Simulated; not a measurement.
**AlBH (doublet): correlated methods under varied settings at scale of all distances = 1.734**

What do other methods and options give for AlBH (doublet) at this geometry, and how long do they take?

Computed with an electronic-structure code, Gaussian basis. Level: the settings change from run to run.

10 further runs of the same task are left out: 6 that didn't finish, 4 set aside as unsound or not needed.

### Step 1. What is computed

The geometry derives from a PBE0/def2-TZVP stationary point (not a proven minimum). All distances are scaled together.

3 atoms, charge 0, spin multiplicity 2.

Atoms are counted from 1 here; the program's logs count them from 0.

No contacts short enough for the rule that draws bonds.

### Step 2. CCSDT(Q) on UHF/cc-pVDZ

Input file in.yaml:

```yaml
crystal:
  periodic: [false, false, false]
  atoms:
    - {symbol: B, position_ang: [0.000000, -0.159497, 0.545060]}
    - {symbol: Al, position_ang: [0.000000, -0.057831, -3.129936]}
    - {symbol: H, position_ang: [0.000000, 0.217327, 2.584877]}
basis:
  gaussian: {orbitals: cc-pVDZ}
magnetization: {spin_polarized: true, initial_magnetization: 1}
hamiltonian: {pseudopotentials: {relativity: scalar}}
correlation: {method: ccsdt_q, electrons: outside_noble_gas}
scf: {lower_state_search: full}
```

The run is started by

```
dft run in.yaml --threads 1 --pin off --events-out ev --progress --plain --max-ram 2393MiB
```

The log of the run (excerpt; [...] marks lines left out):

```text
Functional definition: HF
  name "HF"
  cite "Fock, Z. Phys. 61, 126 (1930) doi:10.1007/BF01340294"
  parent pbe
[...]
659 factors; integrals over basis functions are off by at most 1.6e-7 eV
[...]
mean field -7274.26131024 eV, -267.3241724798 hartree, gradient 2.4e-11 eV, S^2 1.326645; 57 other end points of the search recorded, 0 dependent functions left out
determinant -7274.26131024 eV, -267.3241724798 hartree, with singles and doubles -7278.06699147 eV, -267.4640286855 hartree
determinant -7274.26079907 eV, -267.3241536947 hartree, with singles and doubles -7278.07804155 eV, -267.4644347685 hartree
determinant -7274.24595440 eV, -267.3236081632 hartree, with singles and doubles -7278.07015836 eV, -267.4641450667 hartree
determinant -7274.24361065 eV, -267.3235220321 hartree, with singles and doubles -7278.06271472 eV, -267.4638715178 hartree
determinant -7274.01160939 eV, -267.3149961430 hartree, with singles and doubles -7277.13766673 eV, -267.4298766313 hartree
determinant -7274.01008190 eV, -267.3149400087 hartree, with singles and doubles -7277.14630170 eV, -267.4301939606 hartree
determinant -7273.97352773 eV, -267.3135966677 hartree, with singles and doubles -7278.09609707 eV, -267.4650982967 hartree
determinant -7273.94534672 eV, -267.3125610347 hartree, with singles and doubles -7278.12604345 eV, -267.4661988059 hartree
[...]
determinant -7274.26131024 eV, -267.3241724798 hartree, with singles and doubles -7278.08906565 eV, -267.4648398968 hartree
determinant -7274.26079907 eV, -267.3241536947 hartree, with singles and doubles -7278.09089608 eV, -267.4649071636 hartree
determinant -7274.24595440 eV, -267.3236081632 hartree, with singles and doubles -7278.08816909 eV, -267.4648069485 hartree
determinant -7274.24361065 eV, -267.3235220321 hartree, with singles and doubles -7278.08486973 eV, -267.4646856994 hartree
determinant -7273.97352773 eV, -267.3135966677 hartree, with singles and doubles -7278.11654254 eV, -267.4658496538 hartree
determinant -7273.94534672 eV, -267.3125610347 hartree, with singles and doubles -7278.12449372 eV, -267.4661418541 hartree
determinant -7273.81963034 eV, -267.3079410431 hartree, with singles and doubles -7277.88149081 eV, -267.4572116622 hartree
determinant -7273.80364496 eV, -267.3073535912 hartree, with singles and doubles -7277.90838843 eV, -267.4582001312 hartree
determinant -7273.68009095 eV, -267.3028130648 hartree, with singles and doubles -7277.91471184 eV, -267.4584325123 hartree
6 core orbitals not correlated: weight in the atoms' cores, before any rotation towards them, 1.000 or more for the frozen orbitals, at most 0.000 for the correlated occupied ones
reference -7273.94534672 eV, -267.3125610347 hartree; 4, 3 occupied and 27, 28 virtual orbitals, 659 factors
second order -2.74326438 eV of doubles, -0.00000000 eV of singles
cycle   1  -3.54882589 eV  change   -8.1e-1 eV  update   1.1e-1
[...]
cycle  46  -4.33672424 eV  change   -2.8e-7 eV  update   4.2e-7
perturbative correction -0.00472974 eV, -0.0001738147 hartree
Total energy: -7278.28680070 eV, -267.4721065256 hartree
Relativity: scalar
```

Wall time 26 s (1 thread of Intel Xeon 6975P-C, shared host).

From the report: ⟨S²⟩ of the determinant 0.766 (pure doublet: 0.75); correlation -4.3415 eV; T1 0.041; largest double amplitude 0.16.

### Step 3. CCSDT(Q)/B on UHF/6-31G*

Input file in.yaml:

```yaml
crystal:
  periodic: [false, false, false]
  atoms:
    - {symbol: B, position_ang: [0.000000, -0.159497, 0.545060]}
    - {symbol: Al, position_ang: [0.000000, -0.057831, -3.129936]}
    - {symbol: H, position_ang: [0.000000, 0.217327, 2.584877]}
basis:
  gaussian: {orbitals: "6-31G*"}
magnetization: {spin_polarized: true, initial_magnetization: 1}
correlation: {method: ccsdt_q_b, electrons: outside_noble_gas, diis_vectors: 4}
accuracy: high
```

The command is unchanged.

The log of the run (excerpt; [...] marks lines left out):

```text
Functional definition: HF
  name "HF"
  cite "Fock, Z. Phys. 61, 126 (1930) doi:10.1007/BF01340294"
  parent pbe
[...]
616 factors; integrals over basis functions are off by at most 3.2e-9 eV
[...]
mean field -7262.70470981 eV, -266.8994752475 hartree, gradient 1.9e-11 eV, S^2 1.324955; 55 other end points of the search recorded, 0 dependent functions left out
determinant -7262.70470981 eV, -266.8994752475 hartree, with singles and doubles -7266.24183395 eV, -267.0294621621 hartree
determinant -7262.70431138 eV, -266.8994606052 hartree, with singles and doubles -7266.25112303 eV, -267.0298035293 hartree
determinant -7262.68879039 eV, -266.8988902197 hartree, with singles and doubles -7266.24466452 eV, -267.0295661837 hartree
determinant -7262.68715799 eV, -266.8988302298 hartree, with singles and doubles -7266.24062076 eV, -267.0294175780 hartree
[...]
determinant -7262.24160940 eV, -266.8824566211 hartree, with singles and doubles -7266.02969038 eV, -267.0216660297 hartree
determinant -7262.19299428 eV, -266.8806700485 hartree, with singles and doubles -7266.05415333 eV, -267.0225650266 hartree
determinant -7262.07287569 eV, -266.8762557719 hartree, with singles and doubles -7266.06088818 eV, -267.0228125278 hartree
6 core orbitals not correlated: weight in the atoms' cores, before any rotation towards them, 1.000 or more for the frozen orbitals, at most 0.000 for the correlated occupied ones
reference -7262.38114511 eV, -266.8875844642 hartree; 4, 3 occupied and 26, 27 virtual orbitals, 616 factors
second order -2.39992555 eV of doubles, -0.00000000 eV of singles
cycle   1  -3.11881852 eV  change   -7.2e-1 eV  update   1.2e-1
[...]
cycle 101  -4.04937661 eV  change  -1.9e-10 eV  update  8.1e-10
perturbative correction -0.00329668 eV, -0.0001211508 hartree
Total energy: -7266.43381841 eV, -267.0365174608 hartree
```

Run time: 27 s. Hardware: 1 thread of Intel Xeon 6975P-C, shared host.

From the report: ⟨S²⟩ of the determinant 0.939 (pure doublet: 0.75); correlation -4.0527 eV; T1 0.080; largest double amplitude 0.19.

### Step 4. CISD/6-31G

Input file in.yaml:

```yaml
crystal:
  periodic: [false, false, false]
  atoms:
    - {symbol: B, position_ang: [0.000000, -0.159497, 0.545060]}
    - {symbol: Al, position_ang: [0.000000, -0.057831, -3.129936]}
    - {symbol: H, position_ang: [0.000000, 0.217327, 2.584877]}
basis:
  gaussian: {orbitals: 6-31G}
magnetization: {spin_polarized: false, initial_magnetization: 1}
correlation: {active_space: {ras: {orbitals: [9, 1, 14], electrons: 19, max_holes: 2, max_particles: 2}, fixed_orbitals: true}}
```

Same command.

The log of the run (excerpt; [...] marks lines left out):

```text
Functional definition: HF
  name "HF"
  cite "Fock, Z. Phys. 61, 126 (1930) doi:10.1007/BF01340294"
  parent pbe
[...]
296 factors; integrals over basis functions are off by at most 1.9e-4 eV
[...]
mean field -7262.22754377 eV, -266.8819397190 hartree, gradient 3.0e-6 eV, S^2 0.750000; 13 other end points of the search recorded, 0 dependent functions left out
reference -7262.22754377 eV, -266.8819397190 hartree; 10, 9 occupied and 14, 15 virtual orbitals, 296 factors
state -7265.23081174 eV, -266.9923077810 hartree
Total energy: -7265.23081174 eV, -266.9923077810 hartree
```

Wall time 2.3 s (1 thread of Intel Xeon 6975P-C, shared host).

From the report: 22,912 determinants.

### Step 5. HF/def2-mTZVP

Input file in.yaml:

```yaml
crystal:
  periodic: [false, false, false]
  atoms:
    - {symbol: B, position_ang: [0.000000, -0.159497, 0.545060]}
    - {symbol: Al, position_ang: [0.000000, -0.057831, -3.129936]}
    - {symbol: H, position_ang: [0.000000, 0.217327, 2.584877]}
basis:
  gaussian: {orbitals: def2-mTZVP}
magnetization: {spin_polarized: true, initial_magnetization: 1}
hamiltonian: {xc: hf}
output: {orbitals: {seedname: orbitals}}
```

Same command.

The log of the run (excerpt; [...] marks lines left out):

```text
Functional definition: HF
  name "HF"
  cite "Fock, Z. Phys. 61, 126 (1930) doi:10.1007/BF01340294"
  parent pbe
[...]
402 factors; integrals over basis functions are off by at most 4.4e-4 eV
[...]
mean field -7263.28631022 eV, -266.9208486684 hartree, gradient 1.3e-6 eV, S^2 1.293567; 11 other end points of the search recorded, 0 dependent functions left out
reference -7263.28631022 eV, -266.9208486684 hartree; 10, 9 occupied and 34, 35 virtual orbitals, 402 factors
Total energy: -7263.28631022 eV, -266.9208486684 hartree
```

Run time: 1.6 s. Hardware: 1 thread of Intel Xeon 6975P-C, shared host.

From the report: ⟨S²⟩ of the determinant 1.294 (pure doublet: 0.75). The determinant is far from a pure spin state, so its energy mixes those of several spin states (harmless only where they are near-degenerate, as at dissociation).

### Step 6. CISD/def2-SVPD

Input file in.yaml:

```yaml
crystal:
  periodic: [false, false, false]
  atoms:
    - {symbol: B, position_ang: [0.000000, -0.159497, 0.545060]}
    - {symbol: Al, position_ang: [0.000000, -0.057831, -3.129936]}
    - {symbol: H, position_ang: [0.000000, 0.217327, 2.584877]}
basis:
  gaussian: {orbitals: def2-SVPD, point_charges: [{charge: 0.50, position_ang: [3.834, 0.139, -0.748]}]}
magnetization: {spin_polarized: false, initial_magnetization: 1}
correlation: {active_space: {ras: {orbitals: [9, 1, 42], electrons: 19, max_holes: 2, max_particles: 2}, fixed_orbitals: true}}
accuracy: high
output: {forces: true}
```

Launched as before.

The log of the run (excerpt; [...] marks lines left out):

```text
Functional definition: HF
  name "HF"
  cite "Fock, Z. Phys. 61, 126 (1930) doi:10.1007/BF01340294"
  parent pbe
[...]
930 factors; integrals over basis functions are off by at most 3.7e-9 eV
[...]
mean field -7259.97507273 eV, -266.7991629349 hartree, gradient 2.3e-8 eV, S^2 0.750000; 11 other end points of the search recorded, 0 dependent functions left out
reference -7259.97507273 eV, -266.7991629349 hartree; 10, 9 occupied and 42, 43 virtual orbitals, 930 factors
state -7264.10526337 eV, -266.9509446415 hartree
[...]
Total energy: -7264.10526337 eV, -266.9509446415 hartree
Atom 0 at     0.000000    -0.159497     0.545060 Å, force    -0.094668     0.511835     2.610625 eV/Å
Atom 1 at     0.000000    -0.057831    -3.129936 Å, force     0.140016    -0.001158     0.231157 eV/Å
Atom 2 at     0.000000     0.217327     2.584877 Å, force     0.035391    -0.511581    -2.753632 eV/Å
Dipole moment:    -0.286526    -0.058500    -0.301850 e Å
```

It took 86 s on 1 thread of Intel Xeon 6975P-C, shared host; peak memory 0.48 GiB.

From the report: 367,846 determinants.

### Step 7. The runs in one table

| level | correlated | functions | energy (eV) | time |
| --- | --- | --- | --- | --- |
| CCSDT(Q) on UHF/cc-pVDZ (relativity set) | outside noble gas | 37 | -7278.2868 | 26 s |
| CCSDT(Q)/B on UHF/6-31G* | outside noble gas | 36 | -7266.4338 | 27 s |
| CISD/6-31G | all | 24 | -7265.2308 | 2.3 s |
| HF/def2-mTZVP |  | 44 | -7263.2863 | 1.6 s |
| CISD/def2-SVPD (beside a point charge) | all | 52 | -7264.1053 | 86 s |

### Step 8. Outcome

| quantity | value |
| --- | --- |
| runs | 5 |
| quickest | HF/def2-mTZVP, 1.6 s |
| slowest | CISD/def2-SVPD (beside a point charge), 86 s |

What this shows: Total energies in different bases, with other cores or another treatment of relativity can't be set against each other. CISD/def2-SVPD (beside a point charge) took 53 times as long as HF/def2-mTZVP; the jobs differ in more than the method.
